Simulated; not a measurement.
According to the unnamed program at the PBEsol level (PAW), CoPt in the L1₀ or tetragonal B2 structure (P4/mmm) relaxes to a = 2.658 Å, c = 3.663 Å. Co has 12 nearest neighbours from 2.62 Å (cuboctahedral); Pt has 12 nearest neighbours from 2.62 Å (cuboctahedral). Against the elements it lies at -0.074 eV/atom, with no fitted shifts.

Electronic character: metallic (no gap). The magnetic state found is ferromagnetic. The net moment is 1.10 μB per atom.

The bulk modulus is 251 GPa.

Measured, for comparison: c (Å) 3.707 [temperature not stated; as given in S Karoui, H Amara, B Legrand et al., Journal of Physics Condensed Matter (2013), arXiv:1204.5845] against 3.663. The calculation is for a static lattice.

Symmetry was held in the PBEsol relaxation. Magnetic state: ferromagnetic, chosen from 5 collinear starts compared on coarse meshes (ties went to the first, and starts can fall back to one state), not a proven ground state. Textbook magnetic order: ferromagnetic. Axis ratios of metals converge slowly with the k-mesh, so a and c are less sure than the volume. The references are the lowest solids computed at this level, not always the standard phases. Spin–orbit coupling is left out wherever it is not named.

Potentials: the earlier of the program's two PAW sets. The files were generated under PBE; for other functionals the program regenerates the frozen cores, and for LDA and PBEsol the local potential too.
